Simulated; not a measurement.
# CHSi (doublet): correlated methods under varied settings at distance C2–H3 = 1.079 Å

What do other methods and options give for CHSi (doublet) at this geometry, and how long do they take?

Program: an electronic-structure code, Gaussian basis. Level of theory: the settings change from run to run. These are calculated values, not measurements.

19 further runs of the same task are left out: 1 for a mislabelled method, 1 for a known fault of the program, 9 that didn't finish, 8 set aside as unsound or not needed.

### 1 What is computed

The geometry derives from a PBE0/def2-TZVP stationary point (not a proven minimum). One bond is set to the value named and the two fragments are kept rigid.

3 atoms, charge 0, spin multiplicity 2.

Atoms are counted from 1 here; the program's logs count them from 0.

Bond lengths: Si1–C2 1.682 Å, C2–H3 1.079 Å. Angles: Si1–C2–H3 180.0°.

### 2 BCCD on ROHF/6-31G

Input file in.yaml:

```yaml
crystal:
  periodic: [false, false, false]
  atoms:
    - {symbol: Si, position_ang: [0.000000, 0.000000, 1.481442]}
    - {symbol: C, position_ang: [0.000000, 0.000000, -0.201009]}
    - {symbol: H, position_ang: [0.000000, 0.000000, -1.280432]}
basis:
  gaussian: {orbitals: 6-31G}
magnetization: {spin_polarized: false, initial_magnetization: 1}
correlation: {method: bccd, electrons: outside_noble_gas}
accuracy: high
output: {forces: true}
```

Run with:

```console
$ dft run in.yaml --threads 1 --pin off --events-out ev --progress --plain --max-ram 2393MiB
```

Log, cut to the lines that bear on the results:

```text
Functional definition: HF
  name "HF"
  cite "Fock, Z. Phys. 61, 126 (1930) doi:10.1007/BF01340294"
  parent pbe
[...]
515 factors; integrals over basis functions are off by at most 3.8e-9 eV
[...]
mean field -8903.35286205 eV, -327.1921827710 hartree, gradient 1.6e-8 eV, S^2 0.750000; 9 other end points of the search recorded, 0 dependent functions left out
[...]
determinant -8903.35286205 eV, -327.1921827710 hartree, with singles and doubles -8907.20770756 eV, -327.3338457305 hartree
determinant -8901.12176490 eV, -327.1101914632 hartree, with singles and doubles -8906.16428704 eV, -327.2955007337 hartree
determinant -8893.90165234 eV, -326.8448572203 hartree, with singles and doubles -8898.70348833 eV, -327.0213214383 hartree
6 core orbitals not correlated: weight in the atoms' cores, before any rotation towards them, 1.000 or more for the frozen orbitals, at most 0.000 for the correlated occupied ones
reference -8903.35286205 eV, -327.1921827710 hartree; 5, 4 occupied and 13, 14 virtual orbitals, 515 factors
second order -3.28779980 eV of doubles, -0.01789359 eV of singles
cycle   1  -3.83672075 eV  change    1.8e-2 eV  update   1.3e-2
[...]
cycle  26  -3.84096414 eV  change  -1.4e-10 eV  update  5.8e-10
[...]
Total energy: -8907.19382619 eV, -327.3333355998 hartree
Atom 0 at     0.000000     0.000000     1.481442 Å, force     0.000000     0.000000     2.384449 eV/Å
Atom 1 at     0.000000     0.000000    -0.201009 Å, force    -0.000000    -0.000000    -2.067902 eV/Å
Atom 2 at     0.000000     0.000000    -1.280432 Å, force    -0.000000     0.000000    -0.316546 eV/Å
Dipole moment:    -0.000000     0.000000    -0.169635 e Å
```

It took 2 s on 1 thread of Arm Neoverse V1, shared host.

From the report: correlation -3.8410 eV; largest double amplitude 0.15.

### 3 MRCISD+Q(relaxed)(9,6)/def2-SVP

Edit in.yaml of step 2 so:

```diff
@@ -7,6 +7,4 @@
 basis:
-  gaussian: {orbitals: 6-31G}
+  gaussian: {orbitals: def2-SVP}
 magnetization: {spin_polarized: false, initial_magnetization: 1}
-correlation: {method: bccd, electrons: outside_noble_gas}
-accuracy: high
-output: {forces: true}
+correlation: {method: fic_mrcisd_q_relaxed, electrons: outside_noble_gas, active_space: {window: {electrons: 9, orbitals: 6}}}
```

Launched as before.

Log, cut to the lines that bear on the results:

```text
Functional definition: HF
  name "HF"
  cite "Fock, Z. Phys. 61, 126 (1930) doi:10.1007/BF01340294"
  parent pbe
[...]
365 factors; integrals over basis functions are off by at most 7.0e-4 eV
[...]
mean field -8901.49941945 eV, -327.1240700117 hartree, gradient 2.3e-6 eV, S^2 0.750000; 6 other end points of the search recorded, 0 dependent functions left out
reference -8901.49941945 eV, -327.1240700117 hartree; 11, 10 occupied and 26, 27 virtual orbitals, 365 factors
state -8902.22690919 eV, -327.1508047665 hartree
contracted CI cycle   1: correlation 0.00000000 eV, 0.0000000000 hartree, residual 1.78e1 eV
contracted CI cycle   2: correlation -4.56531777 eV, -0.1677723337 hartree, residual 3.87e0 eV
contracted CI cycle   3: correlation -4.81658734 eV, -0.1770063199 hartree, residual 1.56e0 eV
contracted CI cycle   4: correlation -4.86230000 eV, -0.1786862293 hartree, residual 5.42e-1 eV
contracted CI cycle   5: correlation -4.86807773 eV, -0.1788985569 hartree, residual 2.30e-1 eV
contracted CI cycle   6: correlation -4.86917604 eV, -0.1789389190 hartree, residual 8.95e-2 eV
contracted CI cycle   7: correlation -4.86934940 eV, -0.1789452899 hartree, residual 3.18e-2 eV
contracted CI cycle   8: correlation -4.86936940 eV, -0.1789460249 hartree, residual 1.22e-2 eV
contracted CI cycle   9: correlation -4.86937211 eV, -0.1789461243 hartree, residual 4.75e-3 eV
contracted CI cycle  10: correlation -4.86937254 eV, -0.1789461402 hartree, residual 1.55e-3 eV
contracted CI cycle  11: correlation -4.86937259 eV, -0.1789461420 hartree, residual 4.56e-4 eV
state -8902.22690919 eV, -327.1508047665 hartree; corrected -8907.59053226 eV, -327.3479142789 hartree
Total energy: -8907.59053226 eV, -327.3479142789 hartree
```

It took 1.2 s on 1 thread of Arm Neoverse V1, shared host.

From the report: 17 determinants; active occupations 2.00, 2.00, 1.99, 1.90, 1.00, 0.10.

### 4 BCCD(T) on ROHF/6-31G*

Input file in.yaml:

```yaml
crystal:
  periodic: [false, false, false]
  atoms:
    - {symbol: Si, position_ang: [0.000000, 0.000000, 1.481442]}
    - {symbol: C, position_ang: [0.000000, 0.000000, -0.201009]}
    - {symbol: H, position_ang: [0.000000, 0.000000, -1.280432]}
basis:
  gaussian: {orbitals: "6-31G*"}
magnetization: {spin_polarized: false, initial_magnetization: 1}
correlation: {method: bccd_t, electrons: outside_noble_gas, diis_vectors: 4}
scf: {omitted_lower_state_checks: [cluster_reference]}
output: {forces: true}
```

The command is unchanged.

Log, cut to the lines that bear on the results:

```text
Functional definition: HF
  name "HF"
  cite "Fock, Z. Phys. 61, 126 (1930) doi:10.1007/BF01340294"
  parent pbe
[...]
345 factors; integrals over basis functions are off by at most 6.3e-4 eV
[...]
mean field -8904.36478837 eV, -327.2293703775 hartree, gradient 9.6e-7 eV, S^2 0.750000; 9 other end points of the search recorded, 0 dependent functions left out
6 core orbitals not correlated: weight in the atoms' cores, before any rotation towards them, 1.000 or more for the frozen orbitals, at most 0.000 for the correlated occupied ones
reference -8904.36478837 eV, -327.2293703775 hartree; 5, 4 occupied and 25, 26 virtual orbitals, 345 factors
second order -4.85701822 eV of doubles, -0.04133179 eV of singles
cycle   1  -5.33674403 eV  change   -4.4e-1 eV  update   8.0e-2
[...]
cycle  19  -5.60846860 eV  change   -1.2e-6 eV  update   1.2e-6
perturbative correction -0.26381794 eV, -0.0096951303 hartree
[...]
Total energy: -8910.23707491 eV, -327.4451729274 hartree
Atom 0 at     0.000000     0.000000     1.481442 Å, force    -0.000000     0.000000     0.770411 eV/Å
Atom 1 at     0.000000     0.000000    -0.201009 Å, force     0.000000    -0.000000    -0.579442 eV/Å
Atom 2 at     0.000000     0.000000    -1.280432 Å, force     0.000000     0.000000    -0.190969 eV/Å
Dipole moment:     0.000000    -0.000000    -0.144282 e Å
Checks for a lower state left out: cluster_reference
```

It took 2.2 s on 1 thread of Arm Neoverse V1, shared host.

From the report: correlation -5.8723 eV; largest double amplitude 0.13.

### 5 HF/6-31G

Input file in.yaml:

```yaml
crystal:
  periodic: [false, false, false]
  atoms:
    - {symbol: Si, position_ang: [0.000000, 0.000000, 1.481442]}
    - {symbol: C, position_ang: [0.000000, 0.000000, -0.201009]}
    - {symbol: H, position_ang: [0.000000, 0.000000, -1.280432]}
basis:
  gaussian: {orbitals: 6-31G}
magnetization: {spin_polarized: false, initial_magnetization: 1}
hamiltonian: {xc: hf}
output: {orbitals: {seedname: orbitals}}
```

The command is unchanged.

Log:

```text
Functional definition: HF
  name "HF"
  cite "Fock, Z. Phys. 61, 126 (1930) doi:10.1007/BF01340294"
  parent pbe
  exchange = exact_x
  correlation = 0
299 factors; integrals over basis functions are off by at most 2.4e-4 eV
mean field evaluation 1: about -8902.6284 eV, gradient 1.3e1 eV
mean field evaluation 2: about -8902.6307 eV, gradient 1.3e1 eV
mean field evaluation 4: about -8903.3093 eV, gradient 2.5e0 eV
mean field evaluation 8: about -8903.3524 eV, gradient 9.7e-2 eV
mean field evaluation 16: about -8901.0967 eV, gradient 8.6e-1 eV
mean field -8903.35280914 eV, -327.1921808265 hartree, gradient 1.8e-5 eV, S^2 0.750000; 0 other end points of the search recorded, 0 dependent functions left out
reference -8903.35280914 eV, -327.1921808265 hartree; 11, 10 occupied and 13, 14 virtual orbitals, 299 factors
Total energy: -8903.35280914 eV, -327.1921808265 hartree
```

Wall time 0.15 s (1 thread of Arm Neoverse V1, shared host).

### 6 MRCISD+Q(relaxed)(1,7)/6-31G

Edit in.yaml of step 5 so:

```diff
@@ -7,5 +7,4 @@
 basis:
-  gaussian: {orbitals: 6-31G}
+  gaussian: {orbitals: 6-31G, point_charges: [{charge: -0.50, position_ang: [3.275, 0.585, 0.432]}]}
 magnetization: {spin_polarized: false, initial_magnetization: 1}
-hamiltonian: {xc: hf}
-output: {orbitals: {seedname: orbitals}}
+correlation: {method: fic_mrcisd_q_relaxed, electrons: valence, active_space: {window: {electrons: 1, orbitals: 7}}}
```

Launched as before.

Log, cut to the lines that bear on the results:

```text
Functional definition: HF
  name "HF"
  cite "Fock, Z. Phys. 61, 126 (1930) doi:10.1007/BF01340294"
  parent pbe
[...]
299 factors; integrals over basis functions are off by at most 2.4e-4 eV
[...]
mean field -8903.49229542 eV, -327.1973068528 hartree, gradient 5.1e-6 eV, S^2 0.750000; 7 other end points of the search recorded, 0 dependent functions left out
reference -8903.49229542 eV, -327.1973068528 hartree; 11, 10 occupied and 13, 14 virtual orbitals, 299 factors
state -8903.49229542 eV, -327.1973068528 hartree
contracted CI cycle   1: correlation 0.00000000 eV, 0.0000000000 hartree, residual 1.32e1 eV
contracted CI cycle   2: correlation -3.24557604 eV, -0.1192727194 hartree, residual 3.16e0 eV
contracted CI cycle   3: correlation -3.53623425 eV, -0.1299542119 hartree, residual 1.25e0 eV
contracted CI cycle   4: correlation -3.58415915 eV, -0.1317154194 hartree, residual 5.08e-1 eV
contracted CI cycle   5: correlation -3.59278281 eV, -0.1320323328 hartree, residual 2.00e-1 eV
contracted CI cycle   6: correlation -3.59411696 eV, -0.1320813622 hartree, residual 6.58e-2 eV
contracted CI cycle   7: correlation -3.59424731 eV, -0.1320861525 hartree, residual 2.05e-2 eV
contracted CI cycle   8: correlation -3.59425837 eV, -0.1320865587 hartree, residual 6.63e-3 eV
contracted CI cycle   9: correlation -3.59425972 eV, -0.1320866085 hartree, residual 2.86e-3 eV
contracted CI cycle  10: correlation -3.59426004 eV, -0.1320866204 hartree, residual 1.40e-3 eV
state -8903.49229542 eV, -327.1973068528 hartree; corrected -8907.46141594 eV, -327.3431693416 hartree
WARN: 6 active orbitals are nearly empty or full. The corrections depend on them more than the energy does, and are more stable in an active space without them
Total energy: -8907.46141594 eV, -327.3431693416 hartree
```

It took 1.2 s on 1 thread of Arm Neoverse V1, shared host.

From the report: 7 determinants; active occupations 1.00, 0.00, 0.00, 0.00, 0.00, 0.00, 0.00. The report marks this result as in doubt.

### 7 CASSCF(1,8)/6-31G

Input file in.yaml:

```yaml
crystal:
  periodic: [false, false, false]
  atoms:
    - {symbol: Si, position_ang: [0.000000, 0.000000, 1.481442]}
    - {symbol: C, position_ang: [0.000000, 0.000000, -0.201009]}
    - {symbol: H, position_ang: [0.000000, 0.000000, -1.280432]}
basis:
  gaussian: {orbitals: 6-31G}
magnetization: {spin_polarized: false, initial_magnetization: 1}
correlation: {active_space: {window: {electrons: 1, orbitals: 8}, states: [{multiplicity: 2, weights: [1, 1]}]}}
accuracy: high
output: {forces: true}
```

Launched as before.

Log, cut to the lines that bear on the results:

```text
Functional definition: HF
  name "HF"
  cite "Fock, Z. Phys. 61, 126 (1930) doi:10.1007/BF01340294"
  parent pbe
[...]
515 factors; integrals over basis functions are off by at most 3.8e-9 eV
[...]
mean field -8903.35286205 eV, -327.1921827710 hartree, gradient 1.6e-8 eV, S^2 0.750000; 9 other end points of the search recorded, 0 dependent functions left out
reference -8903.35286205 eV, -327.1921827710 hartree; 11, 10 occupied and 13, 14 virtual orbitals, 515 factors
state -8903.21699990 eV, -327.1871899289 hartree
state -8898.94266499 eV, -327.0301110184 hartree
[...]
Total energy: -8901.07983244 eV, -327.1086504737 hartree
Atom 0 at     0.000000     0.000000     1.481442 Å, force    -0.000000     0.000000     4.443441 eV/Å
Atom 1 at     0.000000     0.000000    -0.201009 Å, force     0.000000    -0.000000    -4.946465 eV/Å
Atom 2 at     0.000000     0.000000    -1.280432 Å, force     0.000000     0.000000     0.503024 eV/Å
Dipole moment:     0.000000    -0.000000    -0.356052 e Å
```

Wall time 1.2 s (1 thread of Arm Neoverse V1, shared host).

From the report: 8 determinants; active occupations (of the averaged states) 0.50, 0.50, 0.00, 0.00, 0.00, 0.00, 0.00, 0.00.

### 8 MRCISD+Q(7,7)/6-31G

Edit in.yaml of step 7 so:

```diff
@@ -9,4 +9,2 @@
 magnetization: {spin_polarized: false, initial_magnetization: 1}
-correlation: {active_space: {window: {electrons: 1, orbitals: 8}, states: [{multiplicity: 2, weights: [1, 1]}]}}
-accuracy: high
-output: {forces: true}
+correlation: {method: fic_mrcisd_q, electrons: outside_noble_gas, active_space: {window: {electrons: 7, orbitals: 7}}}
```

The command is unchanged.

Log, cut to the lines that bear on the results:

```text
Functional definition: HF
  name "HF"
  cite "Fock, Z. Phys. 61, 126 (1930) doi:10.1007/BF01340294"
  parent pbe
[...]
299 factors; integrals over basis functions are off by at most 2.4e-4 eV
[...]
mean field -8903.35280914 eV, -327.1921808265 hartree, gradient 2.1e-6 eV, S^2 0.750000; 9 other end points of the search recorded, 0 dependent functions left out
reference -8903.35280914 eV, -327.1921808265 hartree; 11, 10 occupied and 13, 14 virtual orbitals, 299 factors
state -8905.56155382 eV, -327.2733506965 hartree
contracted CI cycle   1: correlation 0.00000000 eV, 0.0000000000 hartree, residual 9.69e0 eV
contracted CI cycle   2: correlation -1.66266742 eV, -0.0611019005 hartree, residual 2.08e0 eV
contracted CI cycle   3: correlation -1.74454975 eV, -0.0641110208 hartree, residual 5.44e-1 eV
contracted CI cycle   4: correlation -1.75018222 eV, -0.0643180103 hartree, residual 1.57e-1 eV
contracted CI cycle   5: correlation -1.75064752 eV, -0.0643351096 hartree, residual 4.54e-2 eV
contracted CI cycle   6: correlation -1.75068787 eV, -0.0643365927 hartree, residual 1.32e-2 eV
contracted CI cycle   7: correlation -1.75069120 eV, -0.0643367151 hartree, residual 3.81e-3 eV
contracted CI cycle   8: correlation -1.75069149 eV, -0.0643367258 hartree, residual 1.18e-3 eV
state -8905.56155382 eV, -327.2733506965 hartree; corrected -8907.38032667 eV, -327.3401893659 hartree
Total energy: -8907.38032667 eV, -327.3401893659 hartree
```

It took 3 s on 1 thread of Arm Neoverse V1, shared host.

From the report: 304 determinants; active occupations 1.98, 1.96, 1.90, 0.98, 0.10, 0.05, 0.03.

### 9 CCSD(T) on ROHF/6-31G

Edit in.yaml of step 8 so:

```diff
@@ -9,2 +9,3 @@
 magnetization: {spin_polarized: false, initial_magnetization: 1}
-correlation: {method: fic_mrcisd_q, electrons: outside_noble_gas, active_space: {window: {electrons: 7, orbitals: 7}}}
+correlation: {method: ccsd_t, electrons: outside_noble_gas}
+scf: {lower_state_search: light}
```

Launched as before.

Log, cut to the lines that bear on the results:

```text
Functional definition: HF
  name "HF"
  cite "Fock, Z. Phys. 61, 126 (1930) doi:10.1007/BF01340294"
  parent pbe
[...]
299 factors; integrals over basis functions are off by at most 2.4e-4 eV
[...]
mean field -8903.35280914 eV, -327.1921808265 hartree, gradient 2.1e-6 eV, S^2 0.750000; 9 other end points of the search recorded, 0 dependent functions left out
[...]
determinant -8903.35280914 eV, -327.1921808265 hartree, with singles and doubles -8907.20764745 eV, -327.3338435214 hartree
determinant -8901.12171450 eV, -327.1101896110 hartree, with singles and doubles -8906.16423765 eV, -327.2954989188 hartree
determinant -8893.90157067 eV, -326.8448542190 hartree, with singles and doubles -8898.70339720 eV, -327.0213180892 hartree
6 core orbitals not correlated: weight in the atoms' cores, before any rotation towards them, 1.000 or more for the frozen orbitals, at most 0.000 for the correlated occupied ones
reference -8903.35280914 eV, -327.1921808265 hartree; 5, 4 occupied and 13, 14 virtual orbitals, 299 factors
second order -3.28776431 eV of doubles, -0.01789391 eV of singles
cycle   1  -3.85504847 eV  change   -2.1e-4 eV  update   1.6e-3
[...]
cycle   8  -3.85639190 eV  change    5.2e-6 eV  update   3.8e-6
perturbative correction -0.13871631 eV, -0.0050977303 hartree
Total energy: -8907.34791735 eV, -327.3389983452 hartree
```

Wall time 0.9 s (1 thread of Arm Neoverse V1, shared host).

From the report: correlation -3.9951 eV; T1 0.025; largest double amplitude 0.15.

### 10 CCSD/def2-mTZVP

Input file in.yaml:

```yaml
crystal:
  periodic: [false, false, false]
  atoms:
    - {symbol: Si, position_ang: [0.000000, 0.000000, 1.481442]}
    - {symbol: C, position_ang: [0.000000, 0.000000, -0.201009]}
    - {symbol: H, position_ang: [0.000000, 0.000000, -1.280432]}
basis:
  gaussian: {orbitals: def2-mTZVP, point_charges: [{charge: 0.50, position_ang: [3.601, 0.323, 0.309]}]}
magnetization: {spin_polarized: false, initial_magnetization: 1}
hamiltonian: {xc: {name: r2SCAN}}
correlation: {method: ccsd, electrons: valence, diis_vectors: 1}
```

Launched as before.

Log, cut to the lines that bear on the results:

```text
Functional definition: r2SCAN
  name "r2SCAN"
  cite "Furness, Kaplan, Ning, Perdew & Sun, J. Phys. Chem. Lett. 11, 8208 (2020) doi:10.1021/acs.jpclett.0c02405"
  cite "Furness, Kaplan, Ning, Perdew & Sun, J. Phys. Chem. Lett. 11, 9248 (2020) doi:10.1021/acs.jpclett.0c03077"
  parent r2scan
[...]
393 factors; integrals over basis functions are off by at most 1.3e-3 eV
[...]
mean field -8925.65313217 eV, -328.0117025824 hartree, gradient 5.0e-6 eV, S^2 0.750000; 3 other end points of the search recorded, 0 dependent functions left out
[...]
6 core orbitals not correlated: weight in the atoms' cores, before any rotation towards them, 1.000 or more for the frozen orbitals, at most 0.000 for the correlated occupied ones
reference -8905.00740918 eV, -327.2529862567 hartree; 5, 4 occupied and 33, 34 virtual orbitals, 393 factors
second order -5.24264107 eV of doubles, -0.20509492 eV of singles
cycle   1  -5.58034792 eV  change   -1.4e-1 eV  update   7.7e-2
[...]
cycle  17  -5.87083875 eV  change   -2.2e-6 eV  update   1.0e-5
Total energy: -8910.87824793 eV, -327.4687356014 hartree
```

It took 6.5 s on 1 thread of Arm Neoverse V1, shared host.

From the report: correlation -5.8708 eV; T1 0.017; largest double amplitude 0.11. The orbitals are Kohn-Sham ones, so correlation energy and T1 don't compare with those on Hartree-Fock orbitals.

### 11 The runs in one table

Where basis and cores are those of an earlier FCI/6-31G run (-8907.3914 eV), and the state is the same kind, the miss against it is given. † marks a result that the program doubts.

| level | correlated | functions | energy (eV) | from FCI (meV) | time |
| --- | --- | --- | --- | --- | --- |
| BCCD on ROHF/6-31G | outside noble gas | 24 | -8907.1938 | 197.5 | 2 s |
| MRCISD+Q(relaxed)(9,6)/def2-SVP | outside noble gas | 37 | -8907.5905 |  | 1.2 s |
| BCCD(T) on ROHF/6-31G* | outside noble gas | 36 | -8910.2371 |  | 2.2 s |
| HF/6-31G |  | 24 | -8903.3528 | 4038.5 | 0.15 s |
| MRCISD+Q(relaxed)(1,7)/6-31G (beside a point charge) † | valence | 24 | -8907.4614 |  | 1.2 s |
| CASSCF(1,8)/6-31G (mean of several states) |  | 24 | -8901.0798 |  | 1.2 s |
| MRCISD+Q(7,7)/6-31G | outside noble gas | 24 | -8907.3803 | 11.0 | 3 s |
| CCSD(T) on ROHF/6-31G | outside noble gas | 24 | -8907.3479 | 43.4 | 0.9 s |
| CCSD/def2-mTZVP (beside a point charge, on r2SCAN orbitals) | valence | 44 | -8910.8782 |  | 6.5 s |

### 12 Summary of results

```
quantity                                                               value
    runs                                                                   9
quickest                                                    HF/6-31G, 0.15 s
 slowest  CCSD/def2-mTZVP (beside a point charge, on r2SCAN orbitals), 6.5 s
```

Total energies in different bases, with other cores or another treatment of relativity can't be set against each other. CCSD/def2-mTZVP (beside a point charge, on r2SCAN orbitals) took 44 times as long as HF/6-31G; the jobs differ in more than the method. Among the correlated runs with a miss given, it spans +11 to +198 meV. Hartree-Fock, CASSCF and CASCI lack dynamic correlation by design.
